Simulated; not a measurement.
# BSi2H (quintet): one geometry, many settings, part 2 of 2

Gaussian basis; the settings change from run to run.

### Step 7. CCSD(T) on ROHF/cc-pVDZ

File in.yaml:

```yaml
crystal:
  periodic: [false, false, false]
  atoms:
    - {symbol: B, position_ang: [0.000000, -1.358854, -0.090412]}
    - {symbol: Si, position_ang: [0.000000, 0.218790, 1.056852]}
    - {symbol: Si, position_ang: [0.000000, 0.293674, -1.113422]}
    - {symbol: H, position_ang: [0.000000, 0.295418, 2.546020]}
basis:
  gaussian: {orbitals: cc-pVDZ}
magnetization: {spin_polarized: false, initial_magnetization: 4}
correlation: {method: ccsd_t, electrons: outside_noble_gas}
accuracy: high
```

Started as:

```bash
$ dft run in.yaml --threads 1 --pin off --events-out ev --progress --plain --max-ram 2393MiB
```

The program printed (excerpt; [...] marks lines left out):

```text
Functional definition: HF
  name "HF"
  cite "Fock, Z. Phys. 61, 126 (1930) doi:10.1007/BF01340294"
  parent pbe
[...]
1206 factors; integrals over basis functions are off by at most 3.3e-9 eV
[...]
mean field -16404.96076349 eV, -602.8711883764 hartree, gradient 2.7e-8 eV, S^2 6.000000; 14 other end points of the search recorded, 0 dependent functions left out
[...]
determinant -16404.96076349 eV, -602.8711883764 hartree, with singles and doubles -16411.75834949 eV, -603.1209950546 hartree
determinant -16403.64069680 eV, -602.8226768202 hartree, with singles and doubles -16410.53482597 eV, -603.0760313942 hartree
determinant -16403.35003066 eV, -602.8119950369 hartree, with singles and doubles -16410.43763816 eV, -603.0724598081 hartree
determinant -16402.92784925 eV, -602.7964801560 hartree, with singles and doubles -16409.91052602 eV, -603.0530887944 hartree
determinant -16402.48292522 eV, -602.7801294997 hartree, with singles and doubles -16409.17680344 eV, -603.0261249870 hartree
determinant -16402.39083626 eV, -602.7767452928 hartree, with singles and doubles -16409.36249518 eV, -603.0329490324 hartree
11 core orbitals not correlated: weight in the atoms' cores, before any rotation towards them, 1.000 or more for the frozen orbitals, at most 0.000 for the correlated occupied ones
reference -16404.96076349 eV, -602.8711883764 hartree; 8, 4 occupied and 36, 40 virtual orbitals, 1206 factors
second order -5.61461776 eV of doubles, -0.14470998 eV of singles
cycle   1  -6.79861898 eV  change   -1.0e-3 eV  update   7.1e-3
[...]
cycle  29  -6.81068039 eV  change  -5.4e-10 eV  update  6.3e-10
perturbative correction -0.36705888 eV, -0.0134891650 hartree
Total energy: -16412.13850276 eV, -603.1349654295 hartree
```

Wall time 24 s (1 thread of Arm Neoverse V1, shared host).

From the report: correlation -7.1777 eV; T1 0.052; largest double amplitude 0.05.

### Step 8. MRCISD+Q(6,5)/6-31G

in.yaml, as its differences from that of step 7:

```diff
@@ -8,5 +8,5 @@
 basis:
-  gaussian: {orbitals: cc-pVDZ}
+  gaussian: {orbitals: 6-31G}
 magnetization: {spin_polarized: false, initial_magnetization: 4}
-correlation: {method: ccsd_t, electrons: outside_noble_gas}
+correlation: {method: fic_mrcisd_q, electrons: valence, active_space: {window: {electrons: 6, orbitals: 5}}}
 accuracy: high
```

Same command.

The program printed (excerpt; [...] marks lines left out):

```text
Functional definition: HF
  name "HF"
  cite "Fock, Z. Phys. 61, 126 (1930) doi:10.1007/BF01340294"
  parent pbe
[...]
846 factors; integrals over basis functions are off by at most 3.1e-9 eV
[...]
mean field -16402.32777813 eV, -602.7744279490 hartree, gradient 2.6e-8 eV, S^2 6.000000; 6 other end points of the search recorded, 0 dependent functions left out
reference -16402.32777813 eV, -602.7744279490 hartree; 19, 15 occupied and 18, 22 virtual orbitals, 846 factors
state -16402.32777813 eV, -602.7744279490 hartree
contracted CI cycle   1: correlation 0.00000000 eV, 0.0000000000 hartree, residual 1.16e1 eV
contracted CI cycle   2: correlation -3.39774418 eV, -0.1248647954 hartree, residual 2.40e0 eV
contracted CI cycle   3: correlation -3.59636898 eV, -0.1321641221 hartree, residual 8.24e-1 eV
contracted CI cycle   4: correlation -3.62008437 eV, -0.1330356469 hartree, residual 3.10e-1 eV
[...]
contracted CI cycle  10: correlation -3.62459146 eV, -0.1332012793 hartree, residual 2.30e-3 eV
contracted CI cycle  11: correlation -3.62459167 eV, -0.1332012869 hartree, residual 8.98e-4 eV
contracted CI cycle  12: correlation -3.62459170 eV, -0.1332012880 hartree, residual 3.49e-4 eV
contracted CI cycle  13: correlation -3.62459170 eV, -0.1332012882 hartree, residual 1.36e-4 eV
contracted CI cycle  14: correlation -3.62459170 eV, -0.1332012882 hartree, residual 5.19e-5 eV
contracted CI cycle  15: correlation -3.62459170 eV, -0.1332012882 hartree, residual 2.06e-5 eV
contracted CI cycle  16: correlation -3.62459170 eV, -0.1332012882 hartree, residual 8.24e-6 eV
contracted CI cycle  17: correlation -3.62459170 eV, -0.1332012882 hartree, residual 3.43e-6 eV
contracted CI cycle  18: correlation -3.62459170 eV, -0.1332012882 hartree, residual 1.40e-6 eV
state -16402.32777813 eV, -602.7744279490 hartree; corrected -16406.42319237 eV, -602.9249316464 hartree
WARN: 1 active orbitals are nearly empty or full. The corrections depend on them more than the energy does, and are more stable in an active space without them
Total energy: -16406.42319237 eV, -602.9249316464 hartree
```

Wall time 3.2 s (1 thread of Arm Neoverse V1, shared host).

From the report: 3 determinants; active occupations 2.00, 1.00, 1.00, 1.00, 1.00. The report marks this result as in doubt.

### Step 9. CCSD(T)/cc-pVDZ

File in.yaml:

```yaml
crystal:
  periodic: [false, false, false]
  atoms:
    - {symbol: B, position_ang: [0.000000, -1.358854, -0.090412]}
    - {symbol: Si, position_ang: [0.000000, 0.218790, 1.056852]}
    - {symbol: Si, position_ang: [0.000000, 0.293674, -1.113422]}
    - {symbol: H, position_ang: [0.000000, 0.295418, 2.546020]}
basis:
  gaussian: {orbitals: cc-pVDZ}
magnetization: {spin_polarized: true, initial_magnetization: 4}
hamiltonian: {xc: {name: B3LYP}}
correlation: {method: ccsd_t, electrons: valence}
```

Same command.

The program printed (excerpt; [...] marks lines left out):

```text
Functional definition: B3LYP
  name "B3LYP"
  cite "Stephens, Devlin, Chabalowski & Frisch, J. Phys. Chem. 98, 11623 (1994) doi:10.1021/j100096a001"
  cite "Becke, Phys. Rev. A 38, 3098 (1988) doi:10.1103/PhysRevA.38.3098"
  cite "Lee, Yang & Parr, Phys. Rev. B 37, 785 (1988) doi:10.1103/PhysRevB.37.785"
  cite "Vosko, Wilk & Nusair, Can. J. Phys. 58, 1200 (1980) doi:10.1139/p80-159"
[...]
545 factors; integrals over basis functions are off by at most 1.2e-3 eV
[...]
mean field -16440.81129880 eV, -604.1886712487 hartree, gradient 4.9e-6 eV, S^2 6.012450; 6 other end points of the search recorded, 0 dependent functions left out
11 core orbitals not correlated: weight in the atoms' cores, before any rotation towards them, 1.000 or more for the frozen orbitals, at most 0.000 for the correlated occupied ones
reference -16404.73164633 eV, -602.8627684761 hartree; 8, 4 occupied and 36, 40 virtual orbitals, 545 factors
second order -5.98129644 eV of doubles, -0.24117575 eV of singles
cycle   1  -6.61186822 eV  change   -3.9e-1 eV  update   8.5e-2
[...]
cycle  15  -6.92092864 eV  change    1.2e-6 eV  update   6.7e-6
perturbative correction -0.38270344 eV, -0.0140640922 hartree
Total energy: -16412.03527841 eV, -603.1311720046 hartree
```

Run time: 7 s. Hardware: 1 thread of Arm Neoverse V1, shared host.

From the report: ⟨S²⟩ of the determinant 6.012 (pure quintet: 6.00); correlation -7.3036 eV; T1 0.015; largest double amplitude 0.06. The orbitals are Kohn-Sham ones, so correlation energy and T1 don't compare with those on Hartree-Fock orbitals.

### Step 10. BCCD(T)/cc-pVDZ

in.yaml, as its differences from that of step 9:

```diff
@@ -9,4 +9,5 @@
   gaussian: {orbitals: cc-pVDZ}
-magnetization: {spin_polarized: true, initial_magnetization: 4}
-hamiltonian: {xc: {name: B3LYP}}
-correlation: {method: ccsd_t, electrons: valence}
+magnetization: {spin_polarized: false, initial_magnetization: 4}
+hamiltonian: {xc: {name: PBE0}}
+correlation: {method: bccd_t, electrons: outside_noble_gas, diis_vectors: 12}
+output: {forces: true}
```

Same command.

The program printed (excerpt; [...] marks lines left out):

```text
Functional definition: PBE0
  name "PBE0"
  cite "Adamo & Barone, J. Chem. Phys. 110, 6158 (1999) doi:10.1063/1.478522"
  cite "Perdew, Burke & Ernzerhof, Phys. Rev. Lett. 77, 3865 (1996) doi:10.1103/PhysRevLett.77.3865"
  parent pbe
[...]
545 factors; integrals over basis functions are off by at most 1.2e-3 eV
[...]
mean field -16432.42763746 eV, -603.8805773773 hartree, gradient 1.7e-6 eV, S^2 6.000000; 6 other end points of the search recorded, 0 dependent functions left out
[...]
11 core orbitals not correlated: weight in the atoms' cores, before any rotation towards them, 1.000 or more for the frozen orbitals, at most 0.000 for the correlated occupied ones
reference -16404.59321047 eV, -602.8576810523 hartree; 8, 4 occupied and 36, 40 virtual orbitals, 545 factors
second order -6.07510138 eV of doubles, -0.31527390 eV of singles
cycle   1  -6.79403253 eV  change   -4.0e-1 eV  update   8.5e-2
[...]
cycle  21  -7.09225586 eV  change   -7.2e-8 eV  update   2.6e-7
perturbative correction -0.37646245 eV, -0.0138347400 hartree
[...]
Total energy: -16412.06192879 eV, -603.1321513879 hartree
Atom 0 at     0.000000    -1.358854    -0.090412 Å, force     0.000000    -2.311600    -0.642393 eV/Å
Atom 1 at     0.000000     0.218790     1.056852 Å, force     0.000000     1.294233     4.959569 eV/Å
Atom 2 at     0.000000     0.293674    -1.113422 Å, force    -0.000000     0.950100    -4.333857 eV/Å
Atom 3 at     0.000000     0.295418     2.546020 Å, force     0.000000     0.067267     0.016681 eV/Å
Dipole moment:    -0.000000     0.167943     0.075940 e Å
```

Run time: 17 s. Hardware: 1 thread of Arm Neoverse V1, shared host; peak memory 0.25 GiB.

From the report: correlation -7.4687 eV; largest double amplitude 0.06.

### Step 11. The runs in one table

 † marks a result that the program doubts.

```tsv
level	correlated	functions	energy (eV)	time
CCSD on ROHF/cc-pVDZ	valence	55	-16411.7701	1.2 s
CCSDT/STO-3G (on r2SCAN orbitals)	valence	24	-16216.7187	11 s
BCCD on UHF/cc-pVDZ	outside noble gas	55	-16411.7671	12 s
CCSD(T) on ROHF/cc-pVDZ	outside noble gas	55	-16412.1385	12 s
CCSD(T)/STO-3G (on r2SCAN orbitals)	outside noble gas	24	-16216.6655	5.5 s
CCSD(T) on ROHF/cc-pVDZ	outside noble gas	55	-16412.1385	24 s
MRCISD+Q(6,5)/6-31G †	valence	37	-16406.4232	3.2 s
CCSD(T)/cc-pVDZ (on B3LYP orbitals)	valence	55	-16412.0353	7 s
BCCD(T)/cc-pVDZ (on PBE0 orbitals)	outside noble gas	55	-16412.0619	17 s
```

### Step 12. Summary of results

What follows sums up all 2 parts.

| quantity | value |
| --- | --- |
| runs | 9 |
| quickest | CCSD on ROHF/cc-pVDZ, 1.2 s |
| slowest | CCSD(T) on ROHF/cc-pVDZ, 24 s |

What this shows: Total energies in different bases, with other cores or another treatment of relativity can't be set against each other. CCSD(T) on ROHF/cc-pVDZ took 21 times as long as CCSD on ROHF/cc-pVDZ; the jobs differ in more than the method.
